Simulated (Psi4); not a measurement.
# SF2 (sulfur difluoride): B3LYP/6-31G(d) (spherical functions)

What is the vertical singlet–triplet gap of SF2 (sulfur difluoride) at B3LYP/6-31G* (spherical functions)? 

The calculation is run with Psi4 1.11.

**Experimental background.**

From NIST CCCBDB, for the gas: dipole moment 1.05 D.

The runs below are set against these values where they give the same quantity.

## 1. The structure to begin with

SF2: 3 atoms, total charge 0, spin state singlet. SMILES: `FSF`. Geometry: relaxed at PBE0-D4/def2-TZVP.

Bond lengths: F1–S2 1.590 Å, S2–F3 1.590 Å. Angles: F1–S2–F3 98.6°.

## 2. A single-point energy at B3LYP/6-31G(d) (spherical functions)

File input.json:

```json
{
  "schema_name": "qcschema_input",
  "schema_version": 1,
  "molecule": {
    "schema_name": "qcschema_molecule",
    "schema_version": 2,
    "symbols": ["F", "S", "F"],
    "geometry": [0.83174406, 2.10978473, 0.69050593, -1.13759623, 0.23910705, -0.59573616, 0.30583328, -2.34887288, -0.09476977],
    "molecular_charge": 0,
    "molecular_multiplicity": 1,
    "fix_symmetry": "c1",
    "fix_com": true,
    "fix_orientation": true
  },
  "driver": "energy",
  "model": {
    "method": "b3lyp",
    "basis": "6-31G*"
  },
  "keywords": {
    "puream": true,
    "e_convergence": 1e-09,
    "d_convergence": 1e-08,
    "scf_type": "pk",
    "dft_radial_points": 99,
    "dft_spherical_points": 590
  }
}
```

Command:

```bash
$ psi4 --qcschema input.json -n 1 --memory 2200MB
```

stdout:

```text
[...]
  Running in c1 symmetry.
[...]
  Nuclear repulsion =  113.601141045020313
[...]
  Multiplicity = 1
[...]
  Nalpha       = 17
  Nbeta        = 17
[...]
    Number of basis functions: 46
[...]
   @RKS iter   1:  -597.75046145205260   -1.28108e-01   7.90160e-03 DIIS/ADIIS
[...]
   @RKS iter  10:  -597.79167697466767   -4.20641e-12   4.81924e-09 DIIS
[...]
    Orbital Energies [Eh]
    ---------------------
    Doubly Occupied:
       1A    -89.002532     2A    -24.728630     3A    -24.728602
       4A     -8.062695     5A     -6.031195     6A     -6.026557
       7A     -6.011479     8A     -1.257902     9A     -1.215653
      10A     -0.731116    11A     -0.556663    12A     -0.513852
      13A     -0.495580    14A     -0.444456    15A     -0.431936
      16A     -0.419255    17A     -0.242532
[...]
  @RKS Final Energy:  -597.79167697466767
   => Energetics <=
    Nuclear Repulsion Energy =            113.6011410450203130
    One-Electron Energy =               -1054.1213381768461659
    Two-Electron Energy =                 380.3681054260317751
    DFT Exchange-Correlation Energy =     -37.6395852688736312
    Empirical Dispersion Energy =           0.0000000000000000
    VV10 Nonlocal Energy =                  0.0000000000000000
    Total Energy =                       -597.7916769746676664
[...]
 Multipole Moments:
 ------------------------------------------------------------------------------------
     Multipole            Electronic (a.u.)      Nuclear  (a.u.)        Total (a.u.)
 ------------------------------------------------------------------------------------
 L = 1.  Multiply by 2.5417464519 to convert [e a0] to [Debye]
 Dipole X            :          7.5717758           -7.9633436           -0.3915678
 Dipole Y            :         -1.5916259            1.6739194            0.0822935
 Dipole Z            :          3.9650951           -4.1701531           -0.2050581
 Magnitude           :                                                    0.4496069
[...]
```

The result, in JSON:

```text
{
 "driver": "energy",
 "model": {
  "method": "b3lyp",
  "basis": "6-31G*"
 },
 "success": true,
 "return_result": -597.7916769746677,
 "properties": {
  "calcinfo_nbasis": 46,
  "calcinfo_nmo": 46,
  "calcinfo_nalpha": 17,
  "calcinfo_nbeta": 17,
  "calcinfo_natom": 3,
  "nuclear_repulsion_energy": 113.60114104502031,
  "return_energy": -597.7916769746677,
  "scf_one_electron_energy": -1054.1213381768462,
  "scf_two_electron_energy": 380.3681054260318,
  "scf_xc_energy": -37.63958526887363,
  "scf_dipole_moment": [-0.3915678245142358, 0.08229351795624851, -0.2050580661410426],
  "scf_total_energy": -597.7916769746677,
  "scf_iterations": 10
 }
}
```

Wall time 9.6 s (1 thread of Intel Xeon at 2.50GHz (Skylake/Cascade Lake), shared host); peak memory 0.41 GiB.

## 3. The triplet, same level

File input.inp:

```
memory 2200 mb

molecule {
  0 3
  F      0.83174406     2.10978473     0.69050593
  S     -1.13759623     0.23910705    -0.59573616
  F      0.30583328    -2.34887288    -0.09476977
  units bohr
  symmetry c1
  no_reorient
  no_com
}

set {
  basis                6-31G*
  reference            uks
  puream               true
  e_convergence        1e-09
  d_convergence        1e-08
  scf_type             pk
  dft_radial_points    99
  dft_spherical_points 590
  maxiter              100
}

e, wfn = energy('b3lyp', return_wfn=True)
```

Command:

```bash
$ psi4 input.inp input.out -n 1
```

input.out:

```text
[...]
  Running in c1 symmetry.
[...]
  Nuclear repulsion =  113.601141045020313
[...]
  Multiplicity = 3
[...]
  Nalpha       = 18
  Nbeta        = 16
[...]
    Number of basis functions: 46
[...]
   @UKS iter   1:  -597.64132180146544   -1.89685e-02   8.38934e-03 DIIS/ADIIS
[...]
   @UKS iter  11:  -597.68953861833916   -4.20641e-12   8.32550e-09 DIIS
[...]
   @S^2 Observed:                2.003847414E+00
[...]
    Orbital Energies [Eh]
    ---------------------
    Alpha Occupied:
       1A    -89.023808     2A    -24.730848     3A    -24.730820
       4A     -8.080153     5A     -6.044239     6A     -6.042574
       7A     -6.041267     8A     -1.270053     9A     -1.226051
      10A     -0.761281    11A     -0.572711    12A     -0.524352
      13A     -0.523360    14A     -0.462950    15A     -0.438554
      16A     -0.436243    17A     -0.293503    18A     -0.142232
    Alpha Virtual:
      19A     -0.032553    20A      0.239646    21A      0.298824
      22A      0.321748    23A      0.330112    24A      0.620220
      25A      0.630950    26A      0.637967    27A      0.764542
[...]
  @UKS Final Energy:  -597.68953861833916
   => Energetics <=
    Nuclear Repulsion Energy =            113.6011410450203130
    One-Electron Energy =               -1053.8125861330559019
    Two-Electron Energy =                 380.1630840976126251
    DFT Exchange-Correlation Energy =     -37.6411776279161927
    Empirical Dispersion Energy =           0.0000000000000000
    VV10 Nonlocal Energy =                  0.0000000000000000
    Total Energy =                       -597.6895386183391565
[...]
 Multipole Moments:
 ------------------------------------------------------------------------------------
     Multipole            Electronic (a.u.)      Nuclear  (a.u.)        Total (a.u.)
 ------------------------------------------------------------------------------------
 L = 1.  Multiply by 2.5417464519 to convert [e a0] to [Debye]
 Dipole X            :          7.7523294           -7.9633436           -0.2110142
 Dipole Y            :         -1.6295769            1.6739194            0.0443425
 Dipole Z            :          4.0596477           -4.1701531           -0.1105055
 Magnitude           :                                                    0.2422905
[...]
```

Wall time 14 s (1 thread of Intel Xeon at 2.50GHz (Skylake/Cascade Lake), shared host); peak memory 0.41 GiB.

## 4. Summary of results

At B3LYP/6-31G* (spherical functions):

```
                                        quantity          value
                           singlet: total energy  -597.79168 Eh
                          singlet: dipole moment         1.14 D
                            singlet: HOMO energy       -6.60 eV
                            singlet: LUMO energy       -1.47 eV
                          singlet: HOMO–LUMO gap        5.13 eV
                           triplet: total energy  -597.68954 Eh
                          triplet: dipole moment         0.62 D
     triplet: HOMO energy (highest over α and β)       -3.87 eV
                                   triplet: ⟨S²⟩          2.004
vertical energy of the triplet above the singlet       2.779 eV
```

At this shape the triplet lies 2.78 eV (268 kJ/mol) above the singlet. At B3LYP/6-31G*: Experiment gives 1.05 D for the dipole moment (NIST CCCBDB), so the computed value is 0.09 D (9 %) too high.
